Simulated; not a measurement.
### Question
Si$_{2}$N$_{2}$O in space group Cmc2_1 (No. 36; Si on 8b, N on 8b, O on 4a) is relaxed with DFT-PBE with PAW potentials. What lattice parameters of the conventional cell result?

### Answer
a = 8.963 Å, b = 5.548 Å, c = 4.896 Å.

### Question
Give the free coordinates with the occupied sites.

### Answer
In one choice of origin and axes:

```
atom  site  symmetry       x       y       z
----  ----  --------  ------  ------  ------
Si      8b         1  0.1770  0.1504  0.2291
N       8b         1  0.2807  0.3764  0.3848
O       4a       m..  0.0000  0.2100  0.2794
```

### Question
Is it a metal or does it have a gap at this level?

### Answer
A gap of 4.91 eV, direct.

Measured, for comparison: gap (eV) 5.40 [optical gap; temperature not stated; as given in arXiv:2009.06932] against 4.91. The calculation is for a static lattice.

The first step of the workflow began from a Materials Project structure, measured or hypothetical; the Crystallography Open Database files this formula in space group No. 36, but the cells were not matched. Its standing as an ambient phase is unchecked. The cell was relaxed with PBE under the symmetry of its start; whether a distortion lowers the energy is not shown.

Potentials: the earlier of the program's two PAW sets.
